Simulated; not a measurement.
C3H7F (1-fluoropropane): methods side by side

The species is C3H7F (11 atoms), meant as a singlet with charge 0. As SMILES, `CCCF`. The shape is that of a PBE0-D4/def2-TZVP optimisation. This is one conformer, not always the lowest.

Each level gives the atomisation enthalpy at 298 K (kJ/mol). The values are calculated. The thermal term (zero-point and 298 K enthalpy, harmonic and unscaled) is that of B3LYP/6-31G*; the spin-orbit lowering of the free atoms at 298 K, 1.3 kJ/mol by their spectra, is taken off.

**What was measured.** CRC Handbook of Chemistry and Physics gives the atomisation enthalpy at 298 K of the gas as 4042 kJ/mol.

```csv
level,kind,program,value (kJ/mol),computed − measured,CPU time (all runs)
SVWN5/6-31G* (spherical functions),LDA,unnamed code,4659,+617,4 s
BLYP/6-31G* (spherical functions),GGA,unnamed code,4023,-19,6.6 s
r2SCAN/6-31G* (spherical functions),meta-GGA,unnamed code,4048,+6,13 s
B3LYP/6-31G* (spherical functions),global hybrid,unnamed code,4041,-1,7.1 s
r2SCAN0/6-31G* (spherical functions),hybrid meta-GGA,unnamed code,4000,-42,14 s
CAM-B3LYP/6-31G* (spherical functions),range-separated hybrid,unnamed code,4080,+38,8.1 s
HSE06/6-31G* (spherical functions),range-separated hybrid,unnamed code,4070,+28,8.1 s
wB97X/6-31G* (spherical functions),range-separated hybrid,unnamed code,4059,+17,27 s
```

Nearest: B3LYP/6-31G* (spherical functions) (-1 kJ/mol); farthest: SVWN5/6-31G* (spherical functions) (+617 kJ/mol). Computed less measured by kind, in kJ/mol (of the ab initio rows, those in 6-31G*): LDA +617; GGA -19; meta-GGA +6; global hybrid -42 to -1; range-separated hybrid +17 to +38. Times are those of the runs behind each value, whatever else they computed, on shared processors of several kinds: orders of magnitude only.

Hardware for the timed runs behind this: one thread of Arm Neoverse V1. The hosts were shared, and the program was a development build.
